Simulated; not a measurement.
Mg2Ge (anti-fluorite, space group No. 225), the unnamed program at the PBE level (PAW), all energies at zero smearing, with the estimated change up to a 700 eV cutoff added, with one set of potentials and settings (totals compare only within such a set). Cell of 3 atoms (1 Ge, 2 Mg): -8143.413 eV.

```
element                reference phase  E (eV/atom)
-------  -----------------------------  -----------
Ge          Fd-3m, 2 atoms in the cell   -4294.9847
Mg       P6_3/mmc, 2 atoms in the cell   -1923.8026
```

Formation energy per atom, worked out: (-8143.413 − 1×(-4294.9847) − 2×(-1923.8026))/3 = -0.274 eV/atom (-26 kJ per mol of atoms), at 0 K, without zero-point energy or fitted corrections.

Measured, for comparison: ΔH_f (eV/atom) -0.40 [room temperature; 298 K; as given in Amanda Wang, Ryan Kingsbury, Matthew McDermott et al., Scientific Reports (2021), doi:10.1038/s41598-021-94550-5] against -0.27. The calculation is for a static lattice.

Space group Fm-3m (anti-fluorite). The cell was relaxed with PBE under the symmetry of its start. The references are the lowest solids computed at this level, not always the standard phases.

Potentials: the later of the program's two PAW sets.
